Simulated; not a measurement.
# Si₂C (triplet): correlated methods under varied settings at a displaced geometry (v2)

Aim: run Si₂C (triplet) at one geometry under a spread of methods and options, and see what each costs and gives.

Method: the settings change from run to run; program: unnamed code, Gaussian basis.

18 further runs of the same task are left out: 6 that didn't finish, 12 set aside as unsound or not needed.

## (1) What is computed

The geometry is a PBE0/def2-TZVP stationary point (not a proven minimum) with its atoms shifted at random (size 0.100 Å).

3 atoms, charge 0, spin multiplicity 3.

Atoms are counted from 1 here; the program's logs count them from 0.

Bond lengths: C1–Si2 1.846 Å, C1–Si3 1.738 Å, Si2–Si3 2.296 Å. Angles: Si2–C1–Si3 79.6°, C1–Si2–Si3 48.1°, C1–Si3–Si2 52.3°.

Geometry (Å):

```xyz
3
charge 0, multiplicity 3
C     0.1043   -1.1279   -0.0648
Si   -0.0606    0.2423    1.1613
Si    0.0160    0.2401   -1.1335
```

## (2) NEVPT2(2,3)/STO-3G

in.yaml

```yaml
crystal:
  periodic: [false, false, false]
  atoms:
    - {symbol: C, position_ang: [0.104269, -1.127867, -0.064809]}
    - {symbol: Si, position_ang: [-0.060605, 0.242253, 1.161254]}
    - {symbol: Si, position_ang: [0.016015, 0.240076, -1.133539]}
basis:
  gaussian: {orbitals: STO-3G}
magnetization: {spin_polarized: false, initial_magnetization: 2}
correlation: {method: sc_nevpt2, electrons: outside_noble_gas, active_space: {window: {electrons: 2, orbitals: 3}, states: [{multiplicity: 3, weights: [1, 1, 1]}]}}
```

On the command line:

```
dft run in.yaml --threads 1 --pin off --events-out ev --progress --plain --max-ram 2393MiB
```

The program printed, shortened:

```text
Functional definition: HF
  name "HF"
  cite "Fock, Z. Phys. 61, 126 (1930) doi:10.1007/BF01340294"
  parent pbe
[...]
415 factors; integrals over basis functions are off by at most 2.7e-8 eV
[...]
mean field -16554.10065975 eV, -608.3519784733 hartree, gradient 2.6e-6 eV, S^2 2.000000; 15 other end points of the search recorded, 0 dependent functions left out
reference -16554.10065975 eV, -608.3519784733 hartree; 18, 16 occupied and 5, 7 virtual orbitals, 415 factors
state -16553.11520479 eV, -608.3157636715 hartree
state -16551.27802287 eV, -608.2482484813 hartree
state -16548.33422081 eV, -608.1400657508 hartree
state -16553.11520479 eV, -608.3157636715 hartree; corrected -16557.79476226 eV, -608.4877342367 hartree
state -16551.27802287 eV, -608.2482484813 hartree; corrected -16556.16444108 eV, -608.4278210384 hartree
state -16548.33422081 eV, -608.1400657508 hartree; corrected -16552.70429890 eV, -608.3006631587 hartree
state -16553.57703879 eV, -608.3327357581 hartree
state -16550.85091819 eV, -608.2325526738 hartree
state -16548.06068240 eV, -608.1300133999 hartree
state -16553.57703879 eV, -608.3327357581 hartree; corrected -16558.34332201 eV, -608.5078934357 hartree
state -16550.85091819 eV, -608.2325526738 hartree; corrected -16556.07380617 eV, -608.4244902669 hartree
state -16548.06068240 eV, -608.1300133999 hartree; corrected -16553.03268298 eV, -608.3127310511 hartree
state -16553.57703879 eV, -608.3327357581 hartree; corrected -16558.34332201 eV, -608.5078934357 hartree
state -16550.85091819 eV, -608.2325526738 hartree; corrected -16556.07380617 eV, -608.4244902669 hartree
state -16548.06068240 eV, -608.1300133999 hartree; corrected -16553.03268298 eV, -608.3127310511 hartree
WARN: the results are in doubt because another end's mean lies 0.080 eV lower, and its corrected mean 0.262 eV higher
Total energy: -16555.81660372 eV, -608.4150382512 hartree
In doubt: another end's mean lies 0.080 eV lower, and its corrected mean 0.262 eV higher
```

Run time: 1.8 s. Hardware: 1 thread of Arm Neoverse V1, shared host.

From the report: 5 determinants; active occupations (of the averaged states) 0.67, 0.67, 0.67. The program marks this result as in doubt; its last lines say why.

## (3) BCCD(T) on ROHF/cc-pVDZ

in.yaml

```yaml
crystal:
  periodic: [false, false, false]
  atoms:
    - {symbol: C, position_ang: [0.104269, -1.127867, -0.064809]}
    - {symbol: Si, position_ang: [-0.060605, 0.242253, 1.161254]}
    - {symbol: Si, position_ang: [0.016015, 0.240076, -1.133539]}
basis:
  gaussian: {orbitals: cc-pVDZ}
magnetization: {spin_polarized: false, initial_magnetization: 2}
correlation: {method: bccd_t, electrons: outside_noble_gas}
scf: {lower_state_search: off}
```

The command is unchanged.

The program printed, shortened:

```text
Functional definition: HF
  name "HF"
  cite "Fock, Z. Phys. 61, 126 (1930) doi:10.1007/BF01340294"
  parent pbe
[...]
503 factors; integrals over basis functions are off by at most 8.3e-4 eV
[...]
mean field -16749.72032014 eV, -615.5408683968 hartree, gradient 2.0e-6 eV, S^2 2.000000; 0 other end points of the search recorded, 0 dependent functions left out
11 core orbitals not correlated: weight in the atoms' cores, before any rotation towards them, 1.000 or more for the frozen orbitals, at most 0.000 for the correlated occupied ones
reference -16749.72032014 eV, -615.5408683968 hartree; 7, 5 occupied and 32, 34 virtual orbitals, 503 factors
second order -7.26835202 eV of doubles, -0.14088686 eV of singles
cycle   1  -7.68026166 eV  change   -2.7e-1 eV  update   1.2e-1
[...]
cycle  22  -8.18543216 eV  change    2.3e-6 eV  update   5.0e-6
perturbative correction -0.60946389 eV, -0.0223973847 hartree
Total energy: -16758.51521618 eV, -615.8640748651 hartree
Checks for a lower state left out: stability, starts, cluster_reference, orbital_swaps, neighbouring_geometries, increment
```

It took 2.1 s on 1 thread of Arm Neoverse V1, shared host.

From the report: correlation -8.7949 eV; largest double amplitude 0.09.

## (4) CASSCF(6,5)/6-31G

in.yaml: that of step 3 with these lines changed.

```diff
@@ -7,5 +7,6 @@
 basis:
-  gaussian: {orbitals: cc-pVDZ}
+  gaussian: {orbitals: 6-31G}
 magnetization: {spin_polarized: false, initial_magnetization: 2}
-correlation: {method: bccd_t, electrons: outside_noble_gas}
+correlation: {active_space: {window: {electrons: 6, orbitals: 5}}}
 scf: {lower_state_search: off}
+output: {forces: true}
```

Same command.

The program printed, shortened:

```text
Functional definition: HF
  name "HF"
  cite "Fock, Z. Phys. 61, 126 (1930) doi:10.1007/BF01340294"
  parent pbe
[...]
407 factors; integrals over basis functions are off by at most 9.2e-5 eV
[...]
mean field -16746.57625029 eV, -615.4253259610 hartree, gradient 1.9e-6 eV, S^2 2.000000; 0 other end points of the search recorded, 0 dependent functions left out
reference -16746.57625029 eV, -615.4253259610 hartree; 18, 16 occupied and 17, 19 virtual orbitals, 407 factors
state -16747.42925096 eV, -615.4566731575 hartree
[...]
Total energy: -16747.42925096 eV, -615.4566731575 hartree
Atom 0 at     0.104269    -1.127867    -0.064809 Å, force     0.200196    -2.179407    -0.086620 eV/Å
Atom 1 at    -0.060605     0.242253     1.161254 Å, force    -0.180195     1.069003     2.504722 eV/Å
Atom 2 at     0.016015     0.240076    -1.133539 Å, force    -0.020000     1.110404    -2.418102 eV/Å
Dipole moment:    -0.010831     0.187789    -0.185290 e Å
Checks for a lower state left out: stability, starts, cluster_reference, orbital_swaps, neighbouring_geometries, increment
```

Run time: 0.72 s. Hardware: 1 thread of Arm Neoverse V1, shared host.

From the report: 100 determinants; active occupations 1.98, 1.91, 1.02, 1.00, 0.10.

## (5) NEVPT2(6,5)/6-31G

in.yaml: that of step 4 with these lines changed.

```diff
@@ -9,4 +9,3 @@
 magnetization: {spin_polarized: false, initial_magnetization: 2}
-correlation: {active_space: {window: {electrons: 6, orbitals: 5}}}
+correlation: {method: sc_nevpt2, electrons: outside_noble_gas, active_space: {window: {electrons: 6, orbitals: 5}}}
 scf: {lower_state_search: off}
-output: {forces: true}
```

The command is unchanged.

The program printed, shortened:

```text
Functional definition: HF
  name "HF"
  cite "Fock, Z. Phys. 61, 126 (1930) doi:10.1007/BF01340294"
  parent pbe
[...]
407 factors; integrals over basis functions are off by at most 9.2e-5 eV
[...]
mean field -16746.57625029 eV, -615.4253259610 hartree, gradient 1.9e-6 eV, S^2 2.000000; 0 other end points of the search recorded, 0 dependent functions left out
reference -16746.57625029 eV, -615.4253259610 hartree; 18, 16 occupied and 17, 19 virtual orbitals, 407 factors
state -16747.42915301 eV, -615.4566695579 hartree
state -16747.42915301 eV, -615.4566695579 hartree; corrected -16751.34178155 eV, -615.6004560046 hartree
Total energy: -16751.34178155 eV, -615.6004560046 hartree
Checks for a lower state left out: stability, starts, cluster_reference, orbital_swaps, neighbouring_geometries, increment
```

Run time: 0.63 s. Hardware: 1 thread of Arm Neoverse V1, shared host.

From the report: 52 determinants; active occupations 1.98, 1.91, 1.02, 1.00, 0.10.

## (6) NEVPT2(4,5)/STO-3G

in.yaml

```yaml
crystal:
  periodic: [false, false, false]
  atoms:
    - {symbol: C, position_ang: [0.104269, -1.127867, -0.064809]}
    - {symbol: Si, position_ang: [-0.060605, 0.242253, 1.161254]}
    - {symbol: Si, position_ang: [0.016015, 0.240076, -1.133539]}
basis:
  gaussian: {orbitals: STO-3G, fitting: {mean_field: def2-universal-jkfit}}
magnetization: {spin_polarized: false, initial_magnetization: 2}
correlation: {method: sc_nevpt2, electrons: outside_noble_gas, active_space: {window: {electrons: 4, orbitals: 5}}}
scf: {lower_state_search: off}
output: {forces: true}
```

Same command.

The program printed, shortened:

```text
Functional definition: HF
  name "HF"
  cite "Fock, Z. Phys. 61, 126 (1930) doi:10.1007/BF01340294"
  parent pbe
[...]
331 factors; integrals over basis functions are off by at most 7.5e-3 eV
[...]
mean field -16554.11743572 eV, -608.3525949788 hartree, gradient 1.3e-6 eV, S^2 2.000000; 0 other end points of the search recorded, 0 dependent functions left out
reference -16554.11743572 eV, -608.3525949788 hartree; 18, 16 occupied and 5, 7 virtual orbitals, 331 factors
state -16555.15401904 eV, -608.3906887133 hartree
state -16555.15401904 eV, -608.3906887133 hartree; corrected -16558.12094392 eV, -608.4997211916 hartree
[...]
Total energy: -16558.12094392 eV, -608.4997211916 hartree
Atom 0 at     0.104269    -1.127867    -0.064809 Å, force     0.099449    -0.604513    -1.342810 eV/Å
Atom 1 at    -0.060605     0.242253     1.161254 Å, force    -0.071240     1.081234    -0.800198 eV/Å
Atom 2 at     0.016015     0.240076    -1.133539 Å, force    -0.028209    -0.476720     2.143008 eV/Å
Dipole moment:    -0.029886     0.179134    -0.261771 e Å
Checks for a lower state left out: stability, starts, cluster_reference, orbital_swaps, neighbouring_geometries, increment
```

It took 0.54 s on 1 thread of Arm Neoverse V1, shared host.

From the report: 100 determinants; active occupations 1.87, 1.01, 0.98, 0.12, 0.02.

## (7) BCCD(T) on ROHF/STO-3G

in.yaml

```yaml
crystal:
  periodic: [false, false, false]
  atoms:
    - {symbol: C, position_ang: [0.104269, -1.127867, -0.064809]}
    - {symbol: Si, position_ang: [-0.060605, 0.242253, 1.161254]}
    - {symbol: Si, position_ang: [0.016015, 0.240076, -1.133539]}
basis:
  gaussian: {orbitals: STO-3G}
magnetization: {spin_polarized: false, initial_magnetization: 2}
correlation: {method: bccd_t, electrons: all, diis_vectors: 2}
output: {forces: true}
```

Launched as before.

The program printed, shortened:

```text
Functional definition: HF
  name "HF"
  cite "Fock, Z. Phys. 61, 126 (1930) doi:10.1007/BF01340294"
  parent pbe
[...]
257 factors; integrals over basis functions are off by at most 2.0e-5 eV
[...]
mean field -16554.10063668 eV, -608.3519776257 hartree, gradient 2.5e-6 eV, S^2 2.000000; 24 other end points of the search recorded, 0 dependent functions left out
[...]
determinant -16554.10063668 eV, -608.3519776257 hartree, with singles and doubles -16558.78025701 eV, -608.5239505008 hartree
determinant -16553.78186481 eV, -608.3402629755 hartree, with singles and doubles -16557.58278729 eV, -608.4799443002 hartree
determinant -16553.45953981 eV, -608.3284177502 hartree, with singles and doubles -16558.41087667 eV, -608.5103760238 hartree
determinant -16551.53703075 eV, -608.2577668453 hartree, with singles and doubles -16555.80721716 eV, -608.4146933015 hartree
[...]
determinant -16554.10063668 eV, -608.3519776257 hartree, with singles and doubles -16558.82934171 eV, -608.5257543301 hartree
determinant -16553.45953981 eV, -608.3284177502 hartree, with singles and doubles -16558.35059674 eV, -608.5081607771 hartree
reference -16554.10063668 eV, -608.3519776257 hartree; 18, 16 occupied and 5, 7 virtual orbitals, 257 factors
second order -4.13623767 eV of doubles, -0.09035014 eV of singles
cycle   1  -4.65679596 eV  change    7.2e-2 eV  update   6.3e-2
[...]
cycle   5  -4.68668093 eV  change   -4.7e-7 eV  update   2.2e-7
perturbative correction -0.29212767 eV, -0.0107354940 hartree
[...]
Total energy: -16559.07944529 eV, -608.5349454672 hartree
Atom 0 at     0.104269    -1.127867    -0.064809 Å, force     0.089180    -0.694299    -0.790391 eV/Å
Atom 1 at    -0.060605     0.242253     1.161254 Å, force    -0.062927     0.794231    -0.269590 eV/Å
Atom 2 at     0.016015     0.240076    -1.133539 Å, force    -0.026253    -0.099932     1.059981 eV/Å
Dipole moment:    -0.015236     0.233983    -0.178583 e Å
```

Run time: 10 s. Hardware: 1 thread of Arm Neoverse V1, shared host.

From the report: correlation -4.9788 eV; largest double amplitude 0.14.

## (8) CASSCF(2,5)/cc-pVDZ

in.yaml: that of step 7 with these lines changed.

```diff
@@ -7,5 +7,4 @@
 basis:
-  gaussian: {orbitals: STO-3G}
+  gaussian: {orbitals: cc-pVDZ}
 magnetization: {spin_polarized: false, initial_magnetization: 2}
-correlation: {method: bccd_t, electrons: all, diis_vectors: 2}
-output: {forces: true}
+correlation: {active_space: {window: {electrons: 2, orbitals: 5}, states: [{multiplicity: 3, weights: [1, 0.5, 0.5, 1]}]}}
```

Launched as before.

The program printed, shortened:

```text
Functional definition: HF
  name "HF"
  cite "Fock, Z. Phys. 61, 126 (1930) doi:10.1007/BF01340294"
  parent pbe
[...]
974 factors; integrals over basis functions are off by at most 1.3e-7 eV
[...]
mean field -16749.72039601 eV, -615.5408711850 hartree, gradient 2.1e-6 eV, S^2 2.000000; 11 other end points of the search recorded, 0 dependent functions left out
reference -16749.72039601 eV, -615.5408711850 hartree; 18, 16 occupied and 32, 34 virtual orbitals, 974 factors
state -16749.52311451 eV, -615.5336212238 hartree
state -16747.22011443 eV, -615.4489875319 hartree
state -16746.72561647 eV, -615.4308150668 hartree
state -16744.89517623 eV, -615.3635476287 hartree
Total energy: -16747.13038540 eV, -615.4456900506 hartree
```

It took 6 s on 1 thread of Arm Neoverse V1, shared host.

From the report: 25 determinants; active occupations (of the averaged states) 0.99, 0.34, 0.33, 0.17, 0.17.

## (9) NEVPT4(SD)(16,9)/STO-3G

in.yaml

```yaml
crystal:
  periodic: [false, false, false]
  atoms:
    - {symbol: C, position_ang: [0.104269, -1.127867, -0.064809]}
    - {symbol: Si, position_ang: [-0.060605, 0.242253, 1.161254]}
    - {symbol: Si, position_ang: [0.016015, 0.240076, -1.133539]}
basis:
  gaussian: {orbitals: STO-3G}
magnetization: {spin_polarized: false, initial_magnetization: 2}
correlation: {method: fic_nevpt4_sd, electrons: all, active_space: {window: {electrons: 16, orbitals: 9}, states: [{multiplicity: 3, weights: [1, 1, 0.5]}]}}
```

The command is unchanged.

The program printed, shortened:

```text
Functional definition: HF
  name "HF"
  cite "Fock, Z. Phys. 61, 126 (1930) doi:10.1007/BF01340294"
  parent pbe
[...]
415 factors; integrals over basis functions are off by at most 2.7e-8 eV
[...]
mean field -16554.10065975 eV, -608.3519784733 hartree, gradient 2.6e-6 eV, S^2 2.000000; 15 other end points of the search recorded, 0 dependent functions left out
reference -16554.10065975 eV, -608.3519784733 hartree; 18, 16 occupied and 5, 7 virtual orbitals, 415 factors
state -16554.05631086 eV, -608.3503486817 hartree
state -16553.53897824 eV, -608.3313370587 hartree
state -16553.42042396 eV, -608.3269802690 hartree
state -16554.05631086 eV, -608.3503486817 hartree; corrected -16558.63016008 eV, -608.5184345403 hartree
state -16553.53897824 eV, -608.3313370587 hartree; corrected -16558.28576180 eV, -608.5057781369 hartree
state -16553.42042396 eV, -608.3269802690 hartree; corrected -16557.42571321 eV, -608.4741719341 hartree
WARN: 3 active orbitals are nearly empty or full. The corrections depend on them more than the energy does, and are more stable in an active space without them
Total energy: -16558.25151139 eV, -608.5045194577 hartree
```

Wall time 8 s (1 thread of Arm Neoverse V1, shared host); peak memory 0.35 GiB.

From the report: 65 determinants; active occupations (of the averaged states) 2.00, 2.00, 2.00, 2.00, 1.99, 1.80, 1.60, 1.60, 1.01. 

## (10) BCCD on ROHF/cc-pVDZ

in.yaml

```yaml
crystal:
  periodic: [false, false, false]
  atoms:
    - {symbol: C, position_ang: [0.104269, -1.127867, -0.064809]}
    - {symbol: Si, position_ang: [-0.060605, 0.242253, 1.161254]}
    - {symbol: Si, position_ang: [0.016015, 0.240076, -1.133539]}
basis:
  gaussian: {orbitals: cc-pVDZ}
magnetization: {spin_polarized: false, initial_magnetization: 2}
correlation: {method: bccd, electrons: outside_noble_gas}
```

Launched as before.

The program printed, shortened:

```text
Functional definition: HF
  name "HF"
  cite "Fock, Z. Phys. 61, 126 (1930) doi:10.1007/BF01340294"
  parent pbe
[...]
503 factors; integrals over basis functions are off by at most 8.3e-4 eV
[...]
mean field -16749.72032014 eV, -615.5408683968 hartree, gradient 2.0e-6 eV, S^2 2.000000; 15 other end points of the search recorded, 0 dependent functions left out
[...]
determinant -16749.72032014 eV, -615.5408683968 hartree, with singles and doubles -16757.84946069 eV, -615.8396088022 hartree
determinant -16748.93234841 eV, -615.5119109701 hartree, with singles and doubles -16756.73395383 eV, -615.7986146812 hartree
determinant -16747.81707299 eV, -615.4709253542 hartree, with singles and doubles -16756.27434312 eV, -615.7817242989 hartree
determinant -16747.59203519 eV, -615.4626553677 hartree, with singles and doubles -16756.12176135 eV, -615.7761170222 hartree
determinant -16747.41671966 eV, -615.4562126406 hartree, with singles and doubles -16755.38452671 eV, -615.7490241490 hartree
11 core orbitals not correlated: weight in the atoms' cores, before any rotation towards them, 1.000 or more for the frozen orbitals, at most 0.000 for the correlated occupied ones
reference -16749.72032014 eV, -615.5408683968 hartree; 7, 5 occupied and 32, 34 virtual orbitals, 503 factors
second order -7.26835202 eV of doubles, -0.14088686 eV of singles
cycle   1  -8.12257513 eV  change    6.6e-3 eV  update   2.6e-2
[...]
cycle  18  -8.18544215 eV  change   -2.5e-6 eV  update   9.3e-6
Total energy: -16757.90576229 eV, -615.8416778477 hartree
```

It took 11 s on 1 thread of Arm Neoverse V1, shared host.

From the report: correlation -8.1854 eV; largest double amplitude 0.09.

## (11) All runs side by side

 † marks a result that the program doubts.

```csv
level,correlated,functions,energy (eV),time
"NEVPT2(2,3)/STO-3G (mean of several states) †",outside noble gas,23,-16555.8166,1.8 s
BCCD(T) on ROHF/cc-pVDZ,outside noble gas,50,-16758.5152,2.1 s
"CASSCF(6,5)/6-31G",,35,-16747.4293,0.72 s
"NEVPT2(6,5)/6-31G",outside noble gas,35,-16751.3418,0.63 s
"NEVPT2(4,5)/STO-3G",outside noble gas,23,-16558.1209,0.54 s
BCCD(T) on ROHF/STO-3G,all,23,-16559.0794,10 s
"CASSCF(2,5)/cc-pVDZ (mean of several states)",,50,-16747.1304,6 s
"NEVPT4(SD)(16,9)/STO-3G (mean of several states) †",all,23,-16558.2515,8 s
BCCD on ROHF/cc-pVDZ,outside noble gas,50,-16757.9058,11 s
```

## (12) Outcome

```
quantity                       value
    runs                           9
quickest  NEVPT2(4,5)/STO-3G, 0.54 s
 slowest  BCCD on ROHF/cc-pVDZ, 11 s
```

What this shows: Total energies in different bases, with other cores or another treatment of relativity can't be set against each other. BCCD on ROHF/cc-pVDZ took 20 times as long as NEVPT2(4,5)/STO-3G; the jobs differ in more than the method.
